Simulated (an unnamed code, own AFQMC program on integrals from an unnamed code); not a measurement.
# CH₂N (doublet): AFQMC on the coupled-cluster ladder at scale of all distances = 2.442, cc-pVDZ, part 2 of 2

unnamed code, Gaussian basis, and an in-house AFQMC program on its integrals; all values are calculated; cc-pVDZ, frozen cores. Earlier steps stand in the parts before.

## Step 8: CCSD(T) on UHF

in.yaml

```yaml
crystal:
  periodic: [false, false, false]
  atoms:
    - {symbol: N, position_ang: [0.000000, 0.000000, 1.247439]}
    - {symbol: C, position_ang: [0.000000, 0.000000, -1.892067]}
    - {symbol: H, position_ang: [0.000000, 2.092447, 2.605580]}
    - {symbol: H, position_ang: [0.000000, -2.092447, 2.605580]}
basis:
  gaussian: {orbitals: cc-pVDZ}
magnetization: {spin_polarized: true, initial_magnetization: 1}
correlation: {method: ccsd_t, electrons: outside_noble_gas, hamiltonian_folder: ham}
```

Command:

```console
> dft run in.yaml --threads 1 --pin off --events-out ev --progress --plain --max-ram 1382MiB
```

What it wrote, cut to the lines that bear on the results:

```text
Functional definition: HF
  name "HF"
  cite "Fock, Z. Phys. 61, 126 (1930) doi:10.1007/BF01340294"
  parent pbe
[...]
361 factors; integrals over basis functions are off by at most 5.5e-4 eV
[...]
mean field -2532.72943719 eV, -93.0760900712 hartree, gradient 2.0e-6 eV, S^2 3.704727; 49 other end points of the search recorded, 0 dependent functions left out
determinant -2532.72943719 eV, -93.0760900712 hartree, with singles and doubles -2537.15812584 eV, -93.2388413769 hartree
determinant -2532.71968896 eV, -93.0757318301 hartree, with singles and doubles -2537.15738935 eV, -93.2388143116 hartree
determinant -2532.71954684 eV, -93.0757266074 hartree, with singles and doubles -2537.15716417 eV, -93.2388060364 hartree
determinant -2532.61038274 eV, -93.0717149009 hartree, with singles and doubles -2537.01449653 eV, -93.2335630974 hartree
[...]
determinant -2532.71954684 eV, -93.0757266074 hartree, with singles and doubles -2537.16638132 eV, -93.2391447604 hartree
determinant -2532.61038274 eV, -93.0717149009 hartree, with singles and doubles -2537.01972328 eV, -93.2337551767 hartree
determinant -2532.07642061 eV, -93.0520921545 hartree, with singles and doubles -2536.72371717 eV, -93.2228771527 hartree
determinant -2532.07633141 eV, -93.0520888763 hartree, with singles and doubles -2536.72357362 eV, -93.2228718774 hartree
2 core orbitals not correlated: weight in the atoms' cores, before any rotation towards them, 1.000 or more for the frozen orbitals, at most 0.000 for the correlated occupied ones
reference -2532.72943719 eV, -93.0760900712 hartree; 6, 5 occupied and 30, 31 virtual orbitals, 361 factors
second order -3.39582948 eV of doubles, -0.00000000 eV of singles
cycle   1  -4.43807723 eV  change   -2.2e-6 eV  update   5.4e-6
perturbative correction -0.05483905 eV, -0.0020152979 hartree
Total energy: -2537.22235347 eV, -93.2412016989 hartree
```

Wall time 12 s (1 thread of Intel Xeon 6975P-C (Granite Rapids), shared host).

From the report: ⟨S²⟩ of the determinant 3.705 (pure doublet: 0.75); correlation -4.4929 eV; T1 0.011; largest double amplitude 0.09. The determinant is far from a pure spin state, so its energy mixes those of several spin states (harmless only where they are near-degenerate, as at dissociation).

This run also writes the integrals to the folder ham.

## Step 9: CCSDT(Q) on UHF

Changes to in.yaml since step 8:

```diff
@@ -10,2 +10,2 @@
 magnetization: {spin_polarized: true, initial_magnetization: 1}
-correlation: {method: ccsd_t, electrons: outside_noble_gas, hamiltonian_folder: ham}
+correlation: {method: ccsdt_q, electrons: outside_noble_gas}
```

The command is unchanged.

What it wrote, cut to the lines that bear on the results:

```text
Functional definition: HF
  name "HF"
  cite "Fock, Z. Phys. 61, 126 (1930) doi:10.1007/BF01340294"
  parent pbe
[...]
622 factors; integrals over basis functions are off by at most 1.4e-7 eV
[...]
mean field -2532.72946820 eV, -93.0760912105 hartree, gradient 2.0e-6 eV, S^2 3.704727; 53 other end points of the search recorded, 0 dependent functions left out
determinant -2532.72946820 eV, -93.0760912105 hartree, with singles and doubles -2537.15816388 eV, -93.2388427748 hartree
determinant -2532.71972309 eV, -93.0757330844 hartree, with singles and doubles -2537.15742783 eV, -93.2388157257 hartree
determinant -2532.71958145 eV, -93.0757278792 hartree, with singles and doubles -2537.15720362 eV, -93.2388074861 hartree
determinant -2532.61043495 eV, -93.0717168195 hartree, with singles and doubles -2537.01455625 eV, -93.2335652920 hartree
[...]
determinant -2532.71958145 eV, -93.0757278792 hartree, with singles and doubles -2537.16641814 eV, -93.2391461134 hartree
determinant -2532.61043495 eV, -93.0717168195 hartree, with singles and doubles -2537.01978167 eV, -93.2337573225 hartree
determinant -2532.07646867 eV, -93.0520939206 hartree, with singles and doubles -2536.72377883 eV, -93.2228794188 hartree
determinant -2532.07638455 eV, -93.0520908293 hartree, with singles and doubles -2536.72363663 eV, -93.2228741932 hartree
2 core orbitals not correlated: weight in the atoms' cores, before any rotation towards them, 1.000 or more for the frozen orbitals, at most 0.000 for the correlated occupied ones
reference -2532.72946820 eV, -93.0760912105 hartree; 6, 5 occupied and 30, 31 virtual orbitals, 622 factors
second order -3.39583654 eV of doubles, -0.00000000 eV of singles
cycle   1  -4.12545029 eV  change   -7.3e-1 eV  update   5.8e-2
[...]
cycle  24  -4.56393130 eV  change   -1.3e-7 eV  update   2.3e-7
perturbative correction -0.00729299 eV, -0.0002680124 hartree
Total energy: -2537.30069248 eV, -93.2440806045 hartree
```

Wall time 51 s (1 thread of Intel Xeon 6975P-C (Granite Rapids), shared host); peak memory 0.37 GiB.

From the report: ⟨S²⟩ of the determinant 3.705 (pure doublet: 0.75); correlation -4.5712 eV; T1 0.027; largest double amplitude 0.24. The determinant is far from a pure spin state, so its energy mixes those of several spin states (harmless only where they are near-degenerate, as at dissociation).

## Step 10: Phaseless AFQMC, CISD trial on UHF

It reads the integrals that the CCSD(T) run on this determinant wrote.

Command:

```console
> afqmc ham --method phaseless --trial cisd --walkers 60 --populations 1 --least-time 40 --time-step 0.005 --steps-per-block 50 --equilibration-blocks 40 --max-blocks 300 --target-error 0.0008 --factor-cut 1e-05 --start spin_pure --seed 2987 --release-times 0.24,0.51,0.99,1.62,2.4 --release-step 0.03 --release-every 4 --taylor-order 6
```

What it wrote:

```text
orbitals 36  electrons 6 5  factors 206 of 361
reference energy -93.07609007 Eh
CCSD correlation -0.16309610 Eh in 20 cycles, weight of the determinant in the CISD state 0.9161
energy of the start -93.220095 Eh
 block  time / (1/Eh)  mean weight  energy / Eh
     1     0.250  0.9996  -93.228933
     2     0.500  1.0004  -93.238048
     3     0.750  1.0004  -93.239967
     4     1.000  1.0017  -93.239509
     5     1.250  0.9996  -93.241354
     6     1.500  1.0007  -93.244854
     7     1.750  1.0010  -93.239607
     8     2.000  1.0008  -93.243104
     9     2.250  1.0003  -93.241760
    10     2.500  0.9997  -93.245969
    11     2.750  1.0016  -93.251096
    16     4.000  0.9977  -93.248551
    21     5.250  0.9996  -93.244865
    26     6.500  0.9995  -93.243017
    31     7.750  1.0004  -93.245947
    36     9.000  0.9992  -93.244221
    41    10.250  0.9978  -93.245482
    46    11.500  1.0016  -93.249735
    51    12.750  0.9997  -93.247749
    56    14.000  1.0010  -93.240105
    61    15.250  1.0024  -93.247151
    66    16.500  1.0009  -93.246193
    71    17.750  1.0006  -93.245935
    76    19.000  1.0008  -93.241215
    81    20.250  1.0005  -93.244614
    86    21.500  1.0009  -93.246959
    91    22.750  1.0011  -93.239848
    96    24.000  0.9977  -93.247101
   101    25.250  0.9980  -93.241863
   106    26.500  1.0026  -93.246541
   111    27.750  1.0007  -93.246715
   116    29.000  0.9970  -93.243632
   121    30.250  0.9990  -93.247527
   126    31.500  0.9991  -93.240883
   131    32.750  0.9991  -93.251155
   136    34.000  0.9988  -93.246349
   141    35.250  1.0049  -93.249546
   146    36.500  0.9986  -93.240058
   151    37.750  1.0019  -93.242907
   156    39.000  1.0035  -93.248947
   161    40.250  1.0028  -93.242201
   166    41.500  1.0013  -93.241301
   171    42.750  1.0008  -93.245246
   176    44.000  1.0030  -93.239471
   181    45.250  1.0006  -93.246321
   186    46.500  1.0021  -93.239432
   191    47.750  1.0006  -93.238096
   196    49.000  0.9997  -93.248642
blocks merged  error / Eh  count
     1  0.000258  160
     2  0.000309  80
     4  0.000325  40
     8  0.000348  20
    16  0.000378  10
released: time / (1/Eh)  energy / Eh  error  mean overlap
  0.24  -93.244868  0.000401  1.0041
  0.51  -93.244221  0.000447  1.0245
  0.99  -93.244793  0.000371  1.0356
  1.62  -93.244584  0.000698  1.0691
  2.40  -93.245121  0.000850  1.0475
energy -93.244566 +/- 0.000348 Eh
```

Energy -2537.3139 ± 0.0095 eV. Caveats: constraint bias not in the error.

## Step 11: Phaseless AFQMC, single-determinant trial on UHF

It reads the integrals that the CCSD(T) run on this determinant wrote.

Command:

```console
> afqmc ham --method phaseless --trial hf --walkers 120 --populations 1 --least-time 40 --time-step 0.005 --steps-per-block 20 --equilibration-blocks 160 --max-blocks 600 --target-error 0.0024000000000000002 --factor-cut 1e-05 --start spin_pure --seed 2793 --taylor-order 6
```

What it wrote:

```text
orbitals 36  electrons 6 5  factors 206 of 361
reference energy -93.07609007 Eh
CCSD correlation -0.16309610 Eh in 20 cycles, weight of the determinant in the CISD state 0.9161
energy of the start -93.083156 Eh
 block  time / (1/Eh)  mean weight  energy / Eh
     1     0.100  1.0024  -93.120865
     2     0.200  1.0001  -93.148439
     3     0.300  1.0009  -93.168754
     4     0.400  1.0018  -93.190157
     5     0.500  0.9997  -93.197118
     6     0.600  1.0029  -93.214910
     7     0.700  0.9992  -93.237006
     8     0.800  1.0011  -93.243686
     9     0.900  1.0020  -93.245456
    10     1.000  0.9991  -93.237087
    15     1.500  1.0000  -93.243478
    29     2.900  1.0000  -93.248841
    43     4.300  0.9983  -93.245443
    57     5.700  1.0003  -93.245030
    71     7.100  1.0011  -93.257713
    85     8.500  0.9994  -93.264848
    99     9.900  1.0010  -93.243913
   113    11.300  1.0002  -93.245322
   127    12.700  1.0009  -93.245546
   141    14.100  1.0012  -93.236101
   155    15.500  0.9993  -93.242404
   169    16.900  0.9966  -93.239063
   183    18.300  0.9991  -93.230141
   197    19.700  0.9960  -93.243801
   211    21.100  0.9993  -93.250951
   225    22.500  0.9995  -93.235006
   239    23.900  0.9999  -93.234408
   253    25.300  1.0001  -93.257594
   267    26.700  1.0013  -93.224830
   281    28.100  1.0016  -93.240205
   295    29.500  0.9996  -93.229288
   309    30.900  0.9999  -93.234173
   323    32.300  0.9992  -93.245092
   337    33.700  0.9989  -93.234111
   351    35.100  1.0004  -93.246021
   365    36.500  1.0006  -93.234837
   379    37.900  1.0004  -93.253603
   393    39.300  1.0017  -93.246543
   407    40.700  1.0014  -93.227734
   421    42.100  1.0000  -93.221435
   435    43.500  1.0010  -93.245147
   449    44.900  1.0005  -93.231156
   463    46.300  1.0001  -93.230301
   477    47.700  1.0021  -93.251772
   491    49.100  1.0006  -93.246978
   505    50.500  1.0003  -93.265170
   519    51.900  0.9993  -93.244827
   533    53.300  1.0014  -93.244292
   547    54.700  0.9993  -93.231742
blocks merged  error / Eh  count
     1  0.000597  400
     2  0.000791  200
     4  0.000998  100
     8  0.001242  50
    16  0.001284  25
    32  0.001543  12
energy -93.241141 +/- 0.001284 Eh
```

Energy -2537.2207 ± 0.0349 eV. Caveats: constraint bias not in the error.

## Step 12: AFQMC on the ladder

On the UHF determinant, counted from CCSDT(Q) (a yardstick, not exact):

```csv
level,energy (eV),from CCSDT(Q) (meV),statistical error (meV)
HF,-2532.7294,+4571.3,
MP2,-2536.1253,+1175.4,
CCSD,-2537.1675,+133.2,
CCSD(T),-2537.2224,+78.3,
CCSDT(Q),-2537.3007,0.0,
"Phaseless AFQMC, CISD trial, step 0.005, 60 walkers",-2537.3139,-13.2,9.5
"Phaseless AFQMC, single-determinant trial, step 0.005, 120 walkers",-2537.2207,+80.0,34.9
```

The functionals' totals stand on their own zeros and serve differences with other points: PBE -2539.347 eV; r2SCAN -2541.728 eV; PBE0 -2539.926 eV; B3LYP -2543.122 eV; wB97M-V -2541.780 eV; B2PLYP -2540.711 eV.

## Step 13: What came out

This closing draws on all 2 parts.

| quantity | value |
| --- | --- |
| CCSD(T) on UHF from CCSDT(Q) | +78.3 meV |
| Phaseless AFQMC, CISD trial on UHF from CCSDT(Q) | -13.2 ± 9.5 meV |
| Phaseless AFQMC, single-determinant trial on UHF from CCSDT(Q) | +80.0 ± 34.9 meV |

What this shows: On UHF the phaseless walk with the CISD trial lies -13.2 meV from CCSDT(Q), within three error bars. Error bars are statistical and leave out the constraint, the time step and what remains of the start.
